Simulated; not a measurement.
# AlH₄ (doublet): PBE, r2SCAN, PBE0, B3LYP, wB97X-V, wB97M-V over a scan of the distance Al1–H4 along a hydrogen transfer, cc-pVTZ

Aim: run AlH₄ (doublet) with these functionals over a scan of the distance Al1–H4 along a hydrogen transfer, and hold them against the top wave-function level at the same points.

The runs use an electronic-structure code, Gaussian basis; cc-pVTZ, all electrons in the functionals.

To be run: PBE, r2SCAN, PBE0, B3LYP, wB97X-V, wB97M-V, at 1.586 Å; 1.685 Å; 1.883 Å; 2.081 Å; 2.279 Å.

3 further runs of the same task are left out: 3 for a known fault of the program.

## Step 1: The system

The geometry derives from fragments relaxed apart (PBE0/def2-TZVP) and kept rigid, so it is no stationary point. A hydrogen atom is moved between rigid fragments.

5 atoms, charge 0, spin multiplicity 2.

Atoms are counted from 1 here; the program's logs count them from 0.

Bond lengths: Al1–H2 1.586 Å, Al1–H3 1.586 Å, Al1–H4 1.586 Å. Angles: H2–Al1–H3 120.0°, H2–Al1–H4 120.0°, H3–Al1–H4 120.0°.

No dispersion term is added; wB97X-V, wB97M-V hold VV10 nonlocal correlation. B3LYP takes the VWN-RPA correlation.

The geometry shown and the zero of energy belong to the point 1.586 Å. The yardstick, UCCSDT(Q), and other wave-function levels (R restricted, U unrestricted, valence and pair active spaces) come from earlier runs.

## Step 2: PBE, 1.586 Å

in.yaml reads:

```yaml
crystal:
  periodic: [false, false, false]
  atoms:
    - {symbol: Al, position_ang: [-0.098281, 0.000000, 0.000000]}
    - {symbol: H, position_ang: [-0.891205, 1.373384, 0.000000]}
    - {symbol: H, position_ang: [-0.891204, -1.373384, 0.000000]}
    - {symbol: H, position_ang: [1.487567, 0.000000, 0.000000]}
    - {symbol: H, position_ang: [2.925719, 0.000000, 0.000000]}
basis:
  gaussian: {orbitals: cc-pVTZ}
magnetization: {spin_polarized: true, initial_magnetization: 1}
hamiltonian: {xc: {name: PBE}}
output: {orbitals: {seedname: orbitals}}
```

On the command line:

```sh
dft run in.yaml --threads 2 --pin off --events-out ev --progress --plain --max-ram 16896MiB --backend cuda --devices 0, --max-vram 18GiB
```

The program printed, cut to the lines that bear on the results:

```text
Functional definition: PBE
  name "PBE"
  cite "Perdew, Burke & Ernzerhof, Phys. Rev. Lett. 77, 3865 (1996) doi:10.1103/PhysRevLett.77.3865"
  parent pbe
[...]
513 factors; their error is unknown
[...]
mean field -6654.55348931 eV, -244.5503301137 hartree, gradient 1.0e-5 eV, S^2 0.753319; 0 other end points of the search recorded, 0 dependent functions left out
reference -6654.55353238 eV, -244.5503316964 hartree; 9, 8 occupied and 81, 82 virtual orbitals, 513 factors
Total energy: -6654.55353238 eV, -244.5503316964 hartree
```

It took 2.5 s on 1 × H100 (card shared with other runs) with 2 threads of AMD EPYC 7R13, shared host; peak host memory 0.8 GiB.

From the report: ⟨S²⟩ of the determinant 0.753 (pure doublet: 0.75).

## Step 3: PBE, 1.685 Å

in.yaml reads:

```yaml
crystal:
  periodic: [false, false, false]
  atoms:
    - {symbol: Al, position_ang: [-0.101503, 0.000000, 0.000000]}
    - {symbol: H, position_ang: [-0.894427, 1.373384, 0.000000]}
    - {symbol: H, position_ang: [-0.894427, -1.373384, 0.000000]}
    - {symbol: H, position_ang: [1.583497, 0.000000, 0.000000]}
    - {symbol: H, position_ang: [2.922497, 0.000000, 0.000000]}
basis:
  gaussian: {orbitals: cc-pVTZ}
magnetization: {spin_polarized: true, initial_magnetization: 1}
hamiltonian: {xc: {name: PBE}}
output: {orbitals: {seedname: orbitals}}
```

Launched as before.

The program printed, cut to the lines that bear on the results:

```text
Functional definition: PBE
  name "PBE"
  cite "Perdew, Burke & Ernzerhof, Phys. Rev. Lett. 77, 3865 (1996) doi:10.1103/PhysRevLett.77.3865"
  parent pbe
[...]
513 factors; their error is unknown
[...]
mean field -6654.62018130 eV, -244.5527809991 hartree, gradient 4.1e-5 eV, S^2 0.754810; 0 other end points of the search recorded, 0 dependent functions left out
reference -6654.62022414 eV, -244.5527825734 hartree; 9, 8 occupied and 81, 82 virtual orbitals, 513 factors
Total energy: -6654.62022414 eV, -244.5527825734 hartree
```

Wall time 1.7 s (1 × H100 (card shared with other runs) with 2 threads of AMD EPYC 7R13, shared host); peak host memory 0.8 GiB.

From the report: ⟨S²⟩ of the determinant 0.755 (pure doublet: 0.75).

From 1.586 Å: -6.4 kJ/mol.

## Step 4: PBE, 1.883 Å

in.yaml reads:

```yaml
crystal:
  periodic: [false, false, false]
  atoms:
    - {symbol: Al, position_ang: [-0.107938, 0.000000, 0.000000]}
    - {symbol: H, position_ang: [-0.900862, 1.373384, 0.000000]}
    - {symbol: H, position_ang: [-0.900862, -1.373384, 0.000000]}
    - {symbol: H, position_ang: [1.775062, 0.000000, 0.000000]}
    - {symbol: H, position_ang: [2.916062, 0.000000, 0.000000]}
basis:
  gaussian: {orbitals: cc-pVTZ}
magnetization: {spin_polarized: true, initial_magnetization: 1}
hamiltonian: {xc: {name: PBE}}
output: {orbitals: {seedname: orbitals}}
```

The command is unchanged.

The program printed, cut to the lines that bear on the results:

```text
Functional definition: PBE
  name "PBE"
  cite "Perdew, Burke & Ernzerhof, Phys. Rev. Lett. 77, 3865 (1996) doi:10.1103/PhysRevLett.77.3865"
  parent pbe
[...]
513 factors; their error is unknown
[...]
mean field -6654.76122860 eV, -244.5579643917 hartree, gradient 3.7e-5 eV, S^2 0.756732; 3 other end points of the search recorded, 0 dependent functions left out
reference -6654.76127129 eV, -244.5579659608 hartree; 9, 8 occupied and 81, 82 virtual orbitals, 513 factors
Total energy: -6654.76127129 eV, -244.5579659608 hartree
```

Wall time 2.5 s (1 × H100 (card shared with other runs) with 2 threads of AMD EPYC 7R13, shared host); peak host memory 0.8 GiB.

From the report: ⟨S²⟩ of the determinant 0.757 (pure doublet: 0.75).

From 1.586 Å: -20.0 kJ/mol.

## Step 5: PBE, 2.081 Å

in.yaml reads:

```yaml
crystal:
  periodic: [false, false, false]
  atoms:
    - {symbol: Al, position_ang: [-0.114373, 0.000000, 0.000000]}
    - {symbol: H, position_ang: [-0.907297, 1.373384, 0.000000]}
    - {symbol: H, position_ang: [-0.907297, -1.373384, 0.000000]}
    - {symbol: H, position_ang: [1.966627, 0.000000, 0.000000]}
    - {symbol: H, position_ang: [2.909627, 0.000000, 0.000000]}
basis:
  gaussian: {orbitals: cc-pVTZ}
magnetization: {spin_polarized: true, initial_magnetization: 1}
hamiltonian: {xc: {name: PBE}}
output: {orbitals: {seedname: orbitals}}
```

Launched as before.

The program printed, cut to the lines that bear on the results:

```text
Functional definition: PBE
  name "PBE"
  cite "Perdew, Burke & Ernzerhof, Phys. Rev. Lett. 77, 3865 (1996) doi:10.1103/PhysRevLett.77.3865"
  parent pbe
[...]
513 factors; their error is unknown
[...]
mean field -6655.10484916 eV, -244.5705922144 hartree, gradient 7.5e-5 eV, S^2 0.754013; 3 other end points of the search recorded, 0 dependent functions left out
reference -6655.10489357 eV, -244.5705938467 hartree; 9, 8 occupied and 81, 82 virtual orbitals, 513 factors
Total energy: -6655.10489357 eV, -244.5705938467 hartree
```

Wall time 3.8 s (1 × H100 (card shared with other runs) with 2 threads of AMD EPYC 7R13, shared host); peak host memory 0.81 GiB.

From the report: ⟨S²⟩ of the determinant 0.754 (pure doublet: 0.75).

From 1.586 Å: -53.2 kJ/mol.

## Step 6: PBE, 2.279 Å

in.yaml reads:

```yaml
crystal:
  periodic: [false, false, false]
  atoms:
    - {symbol: Al, position_ang: [-0.120808, 0.000000, 0.000000]}
    - {symbol: H, position_ang: [-0.913732, 1.373384, 0.000000]}
    - {symbol: H, position_ang: [-0.913732, -1.373384, 0.000000]}
    - {symbol: H, position_ang: [2.158192, 0.000000, 0.000000]}
    - {symbol: H, position_ang: [2.903192, 0.000000, 0.000000]}
basis:
  gaussian: {orbitals: cc-pVTZ}
magnetization: {spin_polarized: true, initial_magnetization: 1}
hamiltonian: {xc: {name: PBE}}
output: {orbitals: {seedname: orbitals}}
```

Launched as before.

The program printed, cut to the lines that bear on the results:

```text
Functional definition: PBE
  name "PBE"
  cite "Perdew, Burke & Ernzerhof, Phys. Rev. Lett. 77, 3865 (1996) doi:10.1103/PhysRevLett.77.3865"
  parent pbe
[...]
513 factors; their error is unknown
[...]
mean field -6655.33853604 eV, -244.5791800491 hartree, gradient 4.8e-6 eV, S^2 0.751917; 0 other end points of the search recorded, 0 dependent functions left out
reference -6655.33858300 eV, -244.5791817748 hartree; 9, 8 occupied and 81, 82 virtual orbitals, 513 factors
Total energy: -6655.33858300 eV, -244.5791817748 hartree
```

It took 1.7 s on 1 × H100 (card shared with other runs) with 2 threads of AMD EPYC 7R13, shared host; peak host memory 0.8 GiB.

From the report: ⟨S²⟩ of the determinant 0.752 (pure doublet: 0.75).

From 1.586 Å: -75.7 kJ/mol.

## Step 7: r2SCAN, 1.586 Å

in.yaml reads:

```yaml
crystal:
  periodic: [false, false, false]
  atoms:
    - {symbol: Al, position_ang: [-0.098281, 0.000000, 0.000000]}
    - {symbol: H, position_ang: [-0.891205, 1.373384, 0.000000]}
    - {symbol: H, position_ang: [-0.891204, -1.373384, 0.000000]}
    - {symbol: H, position_ang: [1.487567, 0.000000, 0.000000]}
    - {symbol: H, position_ang: [2.925719, 0.000000, 0.000000]}
basis:
  gaussian: {orbitals: cc-pVTZ}
magnetization: {spin_polarized: true, initial_magnetization: 1}
hamiltonian: {xc: {name: r2SCAN}}
```

Launched as before.

The program printed, cut to the lines that bear on the results:

```text
Functional definition: r2SCAN
  name "r2SCAN"
  cite "Furness, Kaplan, Ning, Perdew & Sun, J. Phys. Chem. Lett. 11, 8208 (2020) doi:10.1021/acs.jpclett.0c02405"
  cite "Furness, Kaplan, Ning, Perdew & Sun, J. Phys. Chem. Lett. 11, 9248 (2020) doi:10.1021/acs.jpclett.0c03077"
  parent r2scan
[...]
513 factors; their error is unknown
[...]
mean field -6657.85956547 eV, -244.6718261715 hartree, gradient 2.3e-5 eV, S^2 0.755726; 0 other end points of the search recorded, 0 dependent functions left out
reference -6657.85958231 eV, -244.6718267907 hartree; 9, 8 occupied and 81, 82 virtual orbitals, 513 factors
Total energy: -6657.85958231 eV, -244.6718267907 hartree
```

Run time: 2.8 s. Hardware: 1 × H100 (card shared with other runs) with 2 threads of AMD EPYC 7R13, shared host; peak host memory 0.82 GiB.

From the report: ⟨S²⟩ of the determinant 0.756 (pure doublet: 0.75).

## Step 8: r2SCAN, 1.685 Å

in.yaml reads:

```yaml
crystal:
  periodic: [false, false, false]
  atoms:
    - {symbol: Al, position_ang: [-0.101503, 0.000000, 0.000000]}
    - {symbol: H, position_ang: [-0.894427, 1.373384, 0.000000]}
    - {symbol: H, position_ang: [-0.894427, -1.373384, 0.000000]}
    - {symbol: H, position_ang: [1.583497, 0.000000, 0.000000]}
    - {symbol: H, position_ang: [2.922497, 0.000000, 0.000000]}
basis:
  gaussian: {orbitals: cc-pVTZ}
magnetization: {spin_polarized: true, initial_magnetization: 1}
hamiltonian: {xc: {name: r2SCAN}}
```

The command is unchanged.

The program printed, cut to the lines that bear on the results:

```text
Functional definition: r2SCAN
  name "r2SCAN"
  cite "Furness, Kaplan, Ning, Perdew & Sun, J. Phys. Chem. Lett. 11, 8208 (2020) doi:10.1021/acs.jpclett.0c02405"
  cite "Furness, Kaplan, Ning, Perdew & Sun, J. Phys. Chem. Lett. 11, 9248 (2020) doi:10.1021/acs.jpclett.0c03077"
  parent r2scan
[...]
513 factors; their error is unknown
[...]
mean field -6657.90086353 eV, -244.6733438473 hartree, gradient 1.8e-5 eV, S^2 0.758764; 0 other end points of the search recorded, 0 dependent functions left out
reference -6657.90088030 eV, -244.6733444637 hartree; 9, 8 occupied and 81, 82 virtual orbitals, 513 factors
Total energy: -6657.90088030 eV, -244.6733444637 hartree
```

Wall time 1.6 s (1 × H100 (card shared with other runs) with 2 threads of AMD EPYC 7R13, shared host); peak host memory 0.82 GiB.

From the report: ⟨S²⟩ of the determinant 0.759 (pure doublet: 0.75).

From 1.586 Å: -4.0 kJ/mol.

## Step 9: r2SCAN, 1.883 Å

in.yaml reads:

```yaml
crystal:
  periodic: [false, false, false]
  atoms:
    - {symbol: Al, position_ang: [-0.107938, 0.000000, 0.000000]}
    - {symbol: H, position_ang: [-0.900862, 1.373384, 0.000000]}
    - {symbol: H, position_ang: [-0.900862, -1.373384, 0.000000]}
    - {symbol: H, position_ang: [1.775062, 0.000000, 0.000000]}
    - {symbol: H, position_ang: [2.916062, 0.000000, 0.000000]}
basis:
  gaussian: {orbitals: cc-pVTZ}
magnetization: {spin_polarized: true, initial_magnetization: 1}
hamiltonian: {xc: {name: r2SCAN}}
output: {forces: true}
```

Same command.

The program printed:

```text
Functional definition: r2SCAN
  name "r2SCAN"
  cite "Furness, Kaplan, Ning, Perdew & Sun, J. Phys. Chem. Lett. 11, 8208 (2020) doi:10.1021/acs.jpclett.0c02405"
  cite "Furness, Kaplan, Ning, Perdew & Sun, J. Phys. Chem. Lett. 11, 9248 (2020) doi:10.1021/acs.jpclett.0c03077"
  parent r2scan
  parameter k0 = 0.174
  parameter k1 = 0.065
  parameter a1 = 4.9479
  exchange = r2scan_x(k0 = k0, k1 = k1, a1 = a1)
  correlation = r2scan_c
513 factors; their error is unknown
mean field evaluation 1: about -6657.2295 eV, gradient 9.4e0 eV
mean field evaluation 2: about -6657.8341 eV, gradient 4.4e0 eV
mean field evaluation 4: about -6657.9932 eV, gradient 3.4e-1 eV
mean field evaluation 8: about -6657.9868 eV, gradient 1.2e-2 eV
mean field -6657.98682117 eV, -244.6765027325 hartree, gradient 2.7e-5 eV, S^2 0.764662; 0 other end points of the search recorded, 0 dependent functions left out
the calculation of the forces begins
reference -6657.98683801 eV, -244.6765033513 hartree; 9, 8 occupied and 81, 82 virtual orbitals, 513 factors
Total energy: -6657.98683801 eV, -244.6765033513 hartree
Atom 0 at    -0.107938     0.000000     0.000000 Å, force     0.430996     0.000000    -0.000000 eV/Å
Atom 1 at    -0.900862     1.373384     0.000000 Å, force    -0.041185     0.088179     0.000000 eV/Å
Atom 2 at    -0.900862    -1.373384     0.000000 Å, force    -0.041185    -0.088179     0.000000 eV/Å
Atom 3 at     1.775062     0.000000     0.000000 Å, force     0.994671    -0.000000    -0.000000 eV/Å
Atom 4 at     2.916062     0.000000     0.000000 Å, force    -1.343297    -0.000000     0.000000 eV/Å
Dipole moment:    -0.136411     0.000000    -0.000000 e Å
```

It took 2.2 s on 1 × H100 (card shared with other runs) with 2 threads of AMD EPYC 7R13, shared host; peak host memory 0.83 GiB.

From the report: ⟨S²⟩ of the determinant 0.765 (pure doublet: 0.75).

From 1.586 Å: -12.3 kJ/mol.

## Step 10: r2SCAN, 2.081 Å

in.yaml reads:

```yaml
crystal:
  periodic: [false, false, false]
  atoms:
    - {symbol: Al, position_ang: [-0.114373, 0.000000, 0.000000]}
    - {symbol: H, position_ang: [-0.907297, 1.373384, 0.000000]}
    - {symbol: H, position_ang: [-0.907297, -1.373384, 0.000000]}
    - {symbol: H, position_ang: [1.966627, 0.000000, 0.000000]}
    - {symbol: H, position_ang: [2.909627, 0.000000, 0.000000]}
basis:
  gaussian: {orbitals: cc-pVTZ}
magnetization: {spin_polarized: true, initial_magnetization: 1}
hamiltonian: {xc: {name: r2SCAN}}
output: {forces: true}
```

Same command.

The program printed:

```text
Functional definition: r2SCAN
  name "r2SCAN"
  cite "Furness, Kaplan, Ning, Perdew & Sun, J. Phys. Chem. Lett. 11, 8208 (2020) doi:10.1021/acs.jpclett.0c02405"
  cite "Furness, Kaplan, Ning, Perdew & Sun, J. Phys. Chem. Lett. 11, 9248 (2020) doi:10.1021/acs.jpclett.0c03077"
  parent r2scan
  parameter k0 = 0.174
  parameter k1 = 0.065
  parameter a1 = 4.9479
  exchange = r2scan_x(k0 = k0, k1 = k1, a1 = a1)
  correlation = r2scan_c
513 factors; their error is unknown
mean field evaluation 1: about -6657.5282 eV, gradient 9.8e0 eV
mean field evaluation 2: about -6658.1580 eV, gradient 4.6e0 eV
mean field evaluation 4: about -6658.3305 eV, gradient 2.4e-1 eV
mean field evaluation 8: about -6658.3233 eV, gradient 9.3e-3 eV
mean field evaluation 16: about -6656.6571 eV, gradient 4.7e0 eV
mean field -6658.32328931 eV, -244.6888677084 hartree, gradient 3.2e-5 eV, S^2 0.759655; 1 other end points of the search recorded, 0 dependent functions left out
the calculation of the forces begins
reference -6658.32330639 eV, -244.6888683364 hartree; 9, 8 occupied and 81, 82 virtual orbitals, 513 factors
Total energy: -6658.32330639 eV, -244.6888683364 hartree
Atom 0 at    -0.114373     0.000000     0.000000 Å, force     0.037964    -0.000000    -0.000000 eV/Å
Atom 1 at    -0.907297     1.373384     0.000000 Å, force    -0.128569     0.140655     0.000000 eV/Å
Atom 2 at    -0.907297    -1.373384     0.000000 Å, force    -0.128569    -0.140655     0.000000 eV/Å
Atom 3 at     1.966627     0.000000     0.000000 Å, force     2.146130     0.000000     0.000000 eV/Å
Atom 4 at     2.909627     0.000000     0.000000 Å, force    -1.926956     0.000000     0.000000 eV/Å
Dipole moment:    -0.013175    -0.000000     0.000000 e Å
```

Run time: 2.1 s. Hardware: 1 × H100 (card shared with other runs) with 2 threads of AMD EPYC 7R13, shared host; peak host memory 0.82 GiB.

From the report: ⟨S²⟩ of the determinant 0.760 (pure doublet: 0.75).

From 1.586 Å: -44.7 kJ/mol.

## Step 11: r2SCAN, 2.279 Å

in.yaml reads:

```yaml
crystal:
  periodic: [false, false, false]
  atoms:
    - {symbol: Al, position_ang: [-0.120808, 0.000000, 0.000000]}
    - {symbol: H, position_ang: [-0.913732, 1.373384, 0.000000]}
    - {symbol: H, position_ang: [-0.913732, -1.373384, 0.000000]}
    - {symbol: H, position_ang: [2.158192, 0.000000, 0.000000]}
    - {symbol: H, position_ang: [2.903192, 0.000000, 0.000000]}
basis:
  gaussian: {orbitals: cc-pVTZ}
magnetization: {spin_polarized: true, initial_magnetization: 1}
hamiltonian: {xc: {name: r2SCAN}}
```

Same command.

The program printed, cut to the lines that bear on the results:

```text
Functional definition: r2SCAN
  name "r2SCAN"
  cite "Furness, Kaplan, Ning, Perdew & Sun, J. Phys. Chem. Lett. 11, 8208 (2020) doi:10.1021/acs.jpclett.0c02405"
  cite "Furness, Kaplan, Ning, Perdew & Sun, J. Phys. Chem. Lett. 11, 9248 (2020) doi:10.1021/acs.jpclett.0c03077"
  parent r2scan
[...]
513 factors; their error is unknown
[...]
mean field -6658.59679217 eV, -244.6989187534 hartree, gradient 2.4e-5 eV, S^2 0.754722; 1 other end points of the search recorded, 0 dependent functions left out
reference -6658.59680944 eV, -244.6989193878 hartree; 9, 8 occupied and 81, 82 virtual orbitals, 513 factors
Total energy: -6658.59680944 eV, -244.6989193878 hartree
```

It took 2.1 s on 1 × H100 (card shared with other runs) with 2 threads of AMD EPYC 7R13, shared host; peak host memory 0.82 GiB.

From the report: ⟨S²⟩ of the determinant 0.755 (pure doublet: 0.75).

From 1.586 Å: -71.1 kJ/mol.

## Step 12: PBE0, 1.586 Å

in.yaml reads:

```yaml
crystal:
  periodic: [false, false, false]
  atoms:
    - {symbol: Al, position_ang: [-0.098281, 0.000000, 0.000000]}
    - {symbol: H, position_ang: [-0.891205, 1.373384, 0.000000]}
    - {symbol: H, position_ang: [-0.891204, -1.373384, 0.000000]}
    - {symbol: H, position_ang: [1.487567, 0.000000, 0.000000]}
    - {symbol: H, position_ang: [2.925719, 0.000000, 0.000000]}
basis:
  gaussian: {orbitals: cc-pVTZ}
magnetization: {spin_polarized: true, initial_magnetization: 1}
hamiltonian: {xc: {name: PBE0}}
output: {orbitals: {seedname: orbitals}}
```

The command is unchanged.

The program printed, cut to the lines that bear on the results:

```text
Functional definition: PBE0
  name "PBE0"
  cite "Adamo & Barone, J. Chem. Phys. 110, 6158 (1999) doi:10.1063/1.478522"
  cite "Perdew, Burke & Ernzerhof, Phys. Rev. Lett. 77, 3865 (1996) doi:10.1103/PhysRevLett.77.3865"
  parent pbe
[...]
525 factors; their error is unknown
[...]
mean field -6655.34142445 eV, -244.5792861960 hartree, gradient 2.3e-5 eV, S^2 0.754794; 0 other end points of the search recorded, 0 dependent functions left out
reference -6655.34145666 eV, -244.5792873796 hartree; 9, 8 occupied and 81, 82 virtual orbitals, 525 factors
Total energy: -6655.34145666 eV, -244.5792873796 hartree
```

Run time: 1.6 s. Hardware: 1 × H100 (card shared with other runs) with 2 threads of AMD EPYC 7R13, shared host; peak host memory 0.81 GiB.

From the report: ⟨S²⟩ of the determinant 0.755 (pure doublet: 0.75).

Orbitals, density, ELF and potential are computed afterwards from the orbital file.

Frontier orbitals at PBE0/cc-pVTZ (alpha spin), with the share of their density that lies nearest to each atom:

```
orbital  energy (eV)                               lies on
   HOMO        -6.52             H5 54 %; H4 25 %; Al1 9 %
   LUMO        -1.96  Al1 48 %; H2, H3, H4 about 17 % each
```

ELF in a plane through or near 5 of the atoms.

Ten even steps from '0' (0.00) to '9' (1.00):
```
0000000000000000000000000000
0000000000000000000000000000
0000000000000001344100000000
0000000000000037999861000000
0000000000000069999994000000
0000000000000179999997300000
0000267410121169999998400000
0005899851576336999997300000
0018999984999613259862000000
0029999995999567702210000000
0029999995999566603210000000
0018999984999602149862000000
0005899851587337999997300000
0000266410121169999998400000
0000000000000179999997300000
0000000000000069999994000000
0000000000000037999861000000
0000000000000001344100000000
0000000000000000000000000000
0000000000000000000000000000
```
The map spans 10.0 Å across and 7.9 Å up, centred on the molecule. Atoms in the plane (x, y in Å): Al1 (0.6, 0.0), H2 (1.4, -1.4), H3 (1.4, 1.4), H4 (-1.0, 0.0), H5 (-2.4, 0.0).

On the surface of density 0.002 e/bohr³ the electrostatic potential runs from -0.38 to 3.91 V.

The spin density lies nearest to H5 76 %; H4 12 %; Al1 7 %.

## Step 13: PBE0, 1.685 Å

in.yaml reads:

```yaml
crystal:
  periodic: [false, false, false]
  atoms:
    - {symbol: Al, position_ang: [-0.101503, 0.000000, 0.000000]}
    - {symbol: H, position_ang: [-0.894427, 1.373384, 0.000000]}
    - {symbol: H, position_ang: [-0.894427, -1.373384, 0.000000]}
    - {symbol: H, position_ang: [1.583497, 0.000000, 0.000000]}
    - {symbol: H, position_ang: [2.922497, 0.000000, 0.000000]}
basis:
  gaussian: {orbitals: cc-pVTZ}
magnetization: {spin_polarized: true, initial_magnetization: 1}
hamiltonian: {xc: {name: PBE0}}
output: {orbitals: {seedname: orbitals}}
```

Launched as before.

The program printed, cut to the lines that bear on the results:

```text
Functional definition: PBE0
  name "PBE0"
  cite "Adamo & Barone, J. Chem. Phys. 110, 6158 (1999) doi:10.1063/1.478522"
  cite "Perdew, Burke & Ernzerhof, Phys. Rev. Lett. 77, 3865 (1996) doi:10.1103/PhysRevLett.77.3865"
  parent pbe
[...]
525 factors; their error is unknown
[...]
mean field -6655.37811025 eV, -244.5806343745 hartree, gradient 8.1e-5 eV, S^2 0.757645; 0 other end points of the search recorded, 0 dependent functions left out
reference -6655.37814235 eV, -244.5806355539 hartree; 9, 8 occupied and 81, 82 virtual orbitals, 525 factors
Total energy: -6655.37814235 eV, -244.5806355539 hartree
```

Run time: 1.6 s. Hardware: 1 × H100 (card shared with other runs) with 2 threads of AMD EPYC 7R13, shared host; peak host memory 0.8 GiB.

From the report: ⟨S²⟩ of the determinant 0.758 (pure doublet: 0.75).

From 1.586 Å: -3.5 kJ/mol.

[end of part 1 of 3]
